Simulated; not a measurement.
With the unnamed program at the PBEsol level (PAW), Te in the trigonal Se type structure (P3_121) relaxes to a = 4.317 Å, c = 5.957 Å.

Electronic character: no gap, with almost no states at the Fermi level (zero-gap or semimetallic).

An equation-of-state fit gives a bulk modulus of 32.0 GPa.

Measured, for comparison: gap (eV) 0.33 [compiled measured gap; temperature not stated; as given in Manish Kothakonda, Aaron D. Kaplan, Eric B. Isaacs et al., ACS Materials Au (2022), arXiv:2208.02841] against 0.00 (no spin–orbit coupling); V (Å³/atom) 33.30 [static lattice; 0 K; as given in K. Lejaeghere, V. Van Speybroeck, G. Van Oost et al., Critical reviews in solid state and materials sciences (2013), arXiv:1204.2733] against 32.05; B₀ (GPa) 19.0 [temperature not stated; as given in Seho Yi, Zhili Zhu, Xiaolin Cai et al., Inorganic Chemistry (2018), arXiv:1712.00894] against 32.0. The calculation is for a static lattice.

The PBEsol relaxation kept the symmetry of its start. A crystal of weakly bound chains computed without a dispersion correction: the cell and the soft elastic constants depend strongly on that. Scalar-relativistic: spin–orbit coupling is off unless named, which matters more the heavier the elements.

Potentials: the later of the program's two PAW sets.
